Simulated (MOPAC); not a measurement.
Input for MOPAC: PM3 on H2S (SMILES S), a point of a bond scan (R = 1.477 Å).

```
PM3 1SCF PRECISE CHARGE=0 THREADS=1
H2S

S     -0.00036763 1     0.10310938 1     0.00000000 1
H     -1.06400241 1    -0.92147880 1     0.00000000 1
H      1.07054619 1    -0.91386824 1     0.00000000 1
```

Program output:

```
*******************************************************************************
 **                                                                           **
 **                              MOPAC v23.2.5                                **
 **                                                                           **
 *******************************************************************************
 ** MOPAC's Digital Object Identifier: https://doi.org/10.5281/zenodo.6511958 **
 **                                                                           **
 ** Please cite the open-source release paper for use of this MOPAC version:  **
 ** J. E. Moussa and J. J. P. Stewart (2026)                                  **
 ** MOPAC: An open-source semiempirical molecular orbital program             **
 ** J. Open Source Softw., 11(119), 8025, https://doi.org/10.21105/joss.08025 **
 *******************************************************************************

                              PM3 CALCULATION RESULTS

 *******************************************************************************
 *  PM3        - The PM3 Hamiltonian to be used
 *
 *
 *
 *                 CHARGE ON SYSTEM = 0
 *
 *
 *
 *  PRECISE    - TIGHTER CRITERIA TO BE USED
 *  1SCF       - DO 1 SCF AND THEN STOP
 *  THREADS=1  - MULTI-THREADING NOT USED
 *  T=         - A TIME OF 172800.0 SECONDS REQUESTED
 *  DUMP=N     - RESTART FILE WRITTEN EVERY 7200.0 SECONDS REQUESTED
 *******************************************************************************
PM3 1SCF PRECISE CHARGE=0 THREADS=1
 H2S

   ATOM   CHEMICAL          X               Y               Z
  NUMBER   SYMBOL      (ANGSTROMS)     (ANGSTROMS)     (ANGSTROMS)

     1       S         -0.00036763  *   0.10310938  *   0.00000000  *
     2       H         -1.06400241  *  -0.92147880  *   0.00000000  *
     3       H          1.07054619  *  -0.91386824  *   0.00000000  *



          CARTESIAN COORDINATES

    NO.       ATOM           X           Y           Z

     1         S         -0.0004      0.1031      0.0000
     2         H         -1.0640     -0.9215      0.0000
     3         H          1.0705     -0.9139      0.0000

  H: (PM3): J. J. P. STEWART, J. COMP. CHEM. 10, 209 (1989).
  S: (PM3): J. J. P. STEWART, J. COMP. CHEM. 10, 209 (1989).

           Empirical Formula: H2 S  =     3 atoms



      MOLECULAR POINT GROUP   :   C2v


      RHF CALCULATION, NO. OF DOUBLY OCCUPIED LEVELS = 4


 -------------------------------------------------------------------------------
 PM3 1SCF PRECISE CHARGE=0 THREADS=1
 H2S



     1SCF WAS SPECIFIED, SO BFGS WAS NOT USED
     SCF FIELD WAS ACHIEVED


                              PM3 CALCULATION
                                                       MOPAC v23.2.5 Linux




          FINAL HEAT OF FORMATION =          6.13668 KCAL/MOL =      25.67586 KJ/MOL


          COSMO AREA              =         62.57 SQUARE ANGSTROMS
          COSMO VOLUME            =         45.50 CUBIC ANGSTROMS

          IONIZATION POTENTIAL    =          9.651473 EV
          HOMO LUMO ENERGIES (EV) =         -9.651  0.208
          NO. OF FILLED LEVELS    =          4
          MOLECULAR WEIGHT        =         34.0758         POINT GROUP:  C2v

          MOLECULAR DIMENSIONS (Angstroms)

            Atom       Atom       Distance
            H     3    H     2     2.13456
            H     2    S     1     1.02079
            S     1    H     2     0.00000


          SCF CALCULATIONS        =          1





   ATOM   CHEMICAL          X               Y               Z
  NUMBER   SYMBOL      (ANGSTROMS)     (ANGSTROMS)     (ANGSTROMS)

     1       S         -0.00036763  *   0.10310938  *   0.00000000  *
     2       H         -1.06400241  *  -0.92147880  *   0.00000000  *
     3       H          1.07054619  *  -0.91386824  *   0.00000000  *

                             CARTESIAN COORDINATES

   1    S       -0.000367630     0.103109380     0.000000000
   2    H       -1.064002410    -0.921478800     0.000000000
   3    H        1.070546190    -0.913868240     0.000000000


           Empirical Formula: H2 S  =     3 atoms



      MOLECULAR POINT GROUP   :   C2v


                  EIGENVALUES
 -26.24166 -14.71042 -12.38311  -9.65147   0.20829   0.85005


              NET ATOMIC CHARGES AND DIPOLE CONTRIBUTIONS

  ATOM NO.   TYPE          CHARGE      No. of ELECS.   s-Pop       p-Pop
    1          S          -0.082437        6.0824     1.91113     4.17131
    2          H           0.041218        0.9588     0.95878
    3          H           0.041218        0.9588     0.95878
 DIPOLE           X         Y         Z       TOTAL
 POINT-CHG.     0.001    -0.404     0.000     0.404
 HYBRID         0.006    -1.598     0.000     1.598
 SUM            0.007    -2.002     0.000     2.002


          ATOMIC ORBITAL ELECTRON POPULATIONS

     Atom    s        px        py        pz
    1  S   1.91113   1.05558   1.11573   2.00000
    2  H   0.95878
    3  H   0.95878

 **********************
 *                    *
 * JOB ENDED NORMALLY *
 *                    *
 **********************




 == MOPAC DONE ==
```

The run finished.

Cost: about 0.020 core-seconds (a rough figure).
